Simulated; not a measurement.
CsHgCl$_{3}$ (cubic perovskite, Pm-3m) is relaxed with PBE (plane waves, PAW). What lattice parameters of the conventional cell result?

a = 5.397 Å.

Is it a metal or does it have a gap at this level?

No gap at this level.

Measured, for comparison: a (Å) 5.410 [temperature not stated; as given in Roberto L. Moreira, Anderson Dias, Journal of Physics and Chemistry of Solids (2007), arXiv:cond-mat/0703451] against 5.397. The calculation is for a static lattice.

The workflow started from an entry of the Crystallography Open Database (COD), which files this formula under 2 space groups. Its standing as an ambient phase is unchecked. The cell was relaxed with PBE under the symmetry of its start; its stability against distortions is not shown here. Spin–orbit coupling is left out wherever it is not named.

Potentials: the later of the program's two PAW sets.
